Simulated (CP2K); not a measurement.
# CH4O (methanol): HF/3-21G

What is the energy change on altering one bond length of CH4O (methanol) at HF/3-21G? 

The results are computed with CP2K 2026.2.

1 further run of the same task is left out (it didn't finish).

**Measured values to compare with.**

From NIST CCCBDB, for the gas: dipole moment 1.7 D.

The results are compared with them further down.

### 1 Starting point

The species is CH4O (6 atoms), meant as a singlet with charge 0. As SMILES, `CO`. The shape is that of a PBE0-D4/def2-TZVP optimisation.

Bond lengths: C1–O2 1.409 Å, C1–H3 1.090 Å, C1–H4 1.097 Å, C1–H5 1.097 Å, O2–H6 0.959 Å. Angles: C1–O2–H6 108.5°, O2–C1–H3 107.0°, O2–C1–H4 112.4°, O2–C1–H5 112.4°, H3–C1–H4 108.1°, H3–C1–H5 108.1°, H4–C1–H5 108.6°.

### 2 A single-point energy at HF/3-21G

The input, qs.inp:

```
&GLOBAL
    PROJECT_NAME qs
    RUN_TYPE ENERGY
    PRINT_LEVEL MEDIUM
&END

&FORCE_EVAL
    METHOD QUICKSTEP
    &DFT
        BASIS_SET_FILE_NAME ./3_21g.basis
        POTENTIAL_FILE_NAME POTENTIAL
        CHARGE 0
        MULTIPLICITY 1
        &QS
            METHOD GAPW
            EPS_DEFAULT 1.0E-10
        &END
        &MGRID
            CUTOFF 280
            REL_CUTOFF 50
            NGRIDS 4
        &END
        &POISSON
            PERIODIC NONE
            POISSON_SOLVER MULTIPOLE
        &END
        &SCF
            SCF_GUESS ATOMIC
            EPS_SCF 1.0E-07
            MAX_SCF 100
            ADDED_MOS 3
            &DIAGONALIZATION
                ALGORITHM STANDARD
            &END
            &MIXING
                METHOD DIRECT_P_MIXING
                ALPHA 0.4
            &END
        &END
        &XC
            &XC_FUNCTIONAL NONE
            &END
            &HF
                FRACTION 1
                &SCREENING
                    EPS_SCHWARZ 1.0E-10
                    SCREEN_ON_INITIAL_P F
                &END
                &INTERACTION_POTENTIAL
                    POTENTIAL_TYPE COULOMB
                &END
                &MEMORY
                    MAX_MEMORY 1050
                &END
            &END
        &END
        &PRINT
            &MOMENTS
                PERIODIC F
                REFERENCE COM
                MAX_MOMENT 1
            &END
            &MO ON
                ENERGIES T
                OCCUPATION_NUMBERS T
                NDIGITS 6
                &EACH
                    QS_SCF 0
                &END
                ADD_LAST NUMERIC
            &END
            &LOWDIN ON
            &END
            &HIRSHFELD OFF
            &END
        &END
    &END
    &SUBSYS
        &CELL
            ABC [angstrom] 8.7 9 9.2
            PERIODIC NONE
        &END
        &COORD
            SCALED T
            C    0.48902874   0.47583889   0.46537500
            O    0.48022414   0.53405000   0.60730978
            H    0.39979885   0.39128333   0.45611413
            H    0.60020115   0.42292778   0.44325543
            H    0.46784483   0.56048333   0.38192935
            H    0.55805172   0.60871667   0.61807065
        &END
        &KIND C
            BASIS_SET 3-21G
            POTENTIAL ALL
            LEBEDEV_GRID 194
            RADIAL_GRID 100
        &END
        &KIND O
            BASIS_SET 3-21G
            POTENTIAL ALL
            LEBEDEV_GRID 194
            RADIAL_GRID 100
        &END
        &KIND H
            BASIS_SET 3-21G
            POTENTIAL ALL
            LEBEDEV_GRID 194
            RADIAL_GRID 100
        &END
    &END
&END
```

Command:

```console
$ OMP_NUM_THREADS=1 cp2k.psmp qs.inp > qs.out
```

Standard output:

```text
CP2K| version string:                                       CP2K version 2026.2
[...]
 GLOBAL| Method name                                                        CP2K
[...]
 GLOBAL| Run type                                                         ENERGY
[...]
 DFT| Spin restricted Kohn-Sham (RKS) calculation                            RKS
 DFT| Multiplicity                                                             1
[...]
 DFT| Charge                                                                   0
[...]
 QS| Method:                                                                GAPW
[...]
 QS| Density cutoff [a.u.]:                                                140.0
[...]
 QS| Relative density cutoff [a.u.]:                                        25.0
[...]
                             - Atoms:                                          6
[...]
                             - Spherical basis functions:                     26
[...]
 Number of electrons:                                                         18
[...]
     1 P_Mix/Diag. 0.40E+00    0.4     0.55836575      -114.7538923294 -1.15E+02
[...]
    15 DIIS/Diag.  0.34E-07    0.2     0.00000002      -114.3971812445 -9.95E-14
  *** SCF run converged in    15 steps ***
[...]
  Overlap energy of the core charge distribution:               0.00000239118658
  Self energy of the core charge distribution:               -107.66476268239731
  Core Hamiltonian energy:                                    -11.21785556328464
  Hartree energy:                                              34.51411904334394
  Exchange-correlation energy:                                  0.00000000000000
  Hartree-Fock Exchange energy:                               -14.81468363862602
[...]
                     Mulliken Population Analysis
 #  Atom  Element  Kind  Atomic population                           Net charge
       1     C        1          6.249310                             -0.249310
       2     O        2          8.681483                             -0.681483
       3     H        3          0.785045                              0.214955
       4     H        3          0.830004                              0.169996
       5     H        3          0.829815                              0.170185
       6     H        3          0.624342                              0.375658
 # Total charge                             18.000000                 -0.000000
[...]
  Dipole moment [Debye]
    X=  0.1349203E+01 Y=  0.5683955E+00 Z= -0.1492364E+01  Total=      2.0905910
 ENERGY| Total FORCE_EVAL ( QS ) energy [hartree]           -114.397181244454131
[...]
```

It took 3.9 s on 1 thread of Arm Neoverse V1, shared host; peak memory 0.42 GiB.

### 3 The distorted shape

The input, molecule.xyz:

```xyz
6

C     -0.291520    -0.408990    -0.305399
O     -0.368120     0.114910     1.000401
H     -1.067820    -1.169990    -0.390599
H      0.675680    -0.885190    -0.508899
H     -0.475820     0.352810    -1.073099
H      0.512100     0.988500     1.129100
```

The input, mol.inp:

```
&global
  project mol
  run_type ENERGY
  print_level MEDIUM
&end global

&force_eval
  method QS
  &dft
    basis_set_file_name ./3_21g.basis
    potential_file_name POTENTIAL
    charge 0
    multiplicity 1
    ! Quickstep
    &qs
      method GAPW
      eps_default 1.0E-10
    &end qs
    ! real-space grids
    &mgrid
      cutoff 280
      rel_cutoff 50
      ngrids 4
    &end mgrid
    ! isolated system
    &poisson
      periodic NONE
      poisson_solver MULTIPOLE
    &end poisson
    &scf
      scf_guess ATOMIC
      eps_scf 1.0E-07
      max_scf 80
      added_mos 10
      &diagonalization
        algorithm STANDARD
      &end diagonalization
      &mixing
        method DIRECT_P_MIXING
        alpha 0.4
      &end mixing
    &end scf
    ! exchange and correlation
    &xc
      &xc_functional NONE
      &end xc_functional
      &hf
        fraction 1
        &screening
          eps_schwarz 1.0E-10
          screen_on_initial_p F
        &end screening
        &interaction_potential
          potential_type COULOMB
        &end interaction_potential
        &memory
          max_memory 1050
        &end memory
      &end hf
    &end xc
    &print
      &moments
        periodic F
        reference COM
        max_moment 1
      &end moments
      &mo ON
        energies T
        occupation_numbers T
        ndigits 6
        &each
          qs_scf 0
        &end each
        add_last NUMERIC
      &end mo
      &lowdin ON
      &end lowdin
      &hirshfeld OFF
      &end hirshfeld
      &mo_molden ON
        ndigits 8
      &end mo_molden
    &end print
  &end dft
  ! atoms, cell and kinds
  &subsys
    ! vacuum box
    &cell
      abc [angstrom] 8.7 9.2 9.2
      periodic NONE
    &end cell
    &topology
      coord_file_name molecule.xyz
      coord_file_format XYZ
      &center_coordinates
      &end center_coordinates
    &end topology
    &kind C
      basis_set 3-21G
      potential ALL
      lebedev_grid 194
      radial_grid 100
    &end kind
    &kind O
      basis_set 3-21G
      potential ALL
      lebedev_grid 194
      radial_grid 100
    &end kind
    &kind H
      basis_set 3-21G
      potential ALL
      lebedev_grid 194
      radial_grid 100
    &end kind
  &end subsys
&end force_eval
```

Command:

```console
$ OMP_NUM_THREADS=1 cp2k.psmp -i mol.inp > mol.out 2>&1
```

Standard output:

```text
CP2K| version string:                                       CP2K version 2026.2
[...]
 GLOBAL| Method name                                                        CP2K
[...]
 GLOBAL| Run type                                                         ENERGY
[...]
 DFT| Spin restricted Kohn-Sham (RKS) calculation                            RKS
 DFT| Multiplicity                                                             1
[...]
 DFT| Charge                                                                   0
[...]
 QS| Method:                                                                GAPW
[...]
 QS| Density cutoff [a.u.]:                                                140.0
[...]
 QS| Relative density cutoff [a.u.]:                                        25.0
[...]
                             - Atoms:                                          6
[...]
                             - Spherical basis functions:                     26
[...]
 Number of electrons:                                                         18
[...]
     1 P_Mix/Diag. 0.40E+00    0.4     0.55807168      -114.4943527967 -1.14E+02
[...]
    16 DIIS/Diag.  0.99E-07    0.2     0.00000002      -114.3538787314 -2.13E-13
  *** SCF run converged in    16 steps ***
[...]
  Overlap energy of the core charge distribution:               0.00000233641296
  Self energy of the core charge distribution:               -107.66476268239731
  Core Hamiltonian energy:                                    -11.55893593526957
  Hartree energy:                                              34.83784090431853
  Exchange-correlation energy:                                  0.00000000000000
  Hartree-Fock Exchange energy:                               -14.68881793841597
[...]
                     Mulliken Population Analysis
 #  Atom  Element  Kind  Atomic population                           Net charge
       1     C        1          6.239055                             -0.239055
       2     O        2          8.595957                             -0.595957
       3     H        3          0.786220                              0.213780
       4     H        3          0.827948                              0.172052
       5     H        3          0.827748                              0.172252
       6     H        3          0.723073                              0.276927
 # Total charge                             18.000000                  0.000000
[...]
  Dipole moment [Debye]
    X=  0.1327834E+01 Y=  0.5273824E+00 Z= -0.1538721E+01  Total=      2.0997471
 ENERGY| Total FORCE_EVAL ( QS ) energy [hartree]           -114.353878731400684
[...]
```

Run time: 4.2 s. Hardware: 1 thread of Arm Neoverse V1, shared host; peak memory 0.42 GiB.

### 4 Results

Level: HF/3-21G.

| quantity | value |
| --- | --- |
| first shape: total energy | -114.39718 Eh |
| first shape: dipole moment | 2.09 D |
| first shape: HOMO energy | -11.78 eV |
| first shape: LUMO energy | 7.23 eV |
| first shape: HOMO–LUMO gap | 19.00 eV |
| distorted shape: total energy | -114.35388 Eh |
| distorted shape: dipole moment | 2.10 D |
| distorted shape: HOMO energy | -11.72 eV |
| distorted shape: LUMO energy | 5.08 eV |
| distorted shape: HOMO–LUMO gap | 16.81 eV |
| energy change with the O2–H6 bond stretched from 0.959 to 1.247 Å | 1.178 eV |

What this shows: With the O2–H6 bond stretched from 0.959 to 1.247 Å the energy rises by 1.18 eV (114 kJ/mol). The first shape isn't relaxed at this level, so the change isn't measured from a minimum. Experiment gives 1.70 D for the dipole moment (NIST CCCBDB), so the computed value is 0.39 D (23 %) too high.
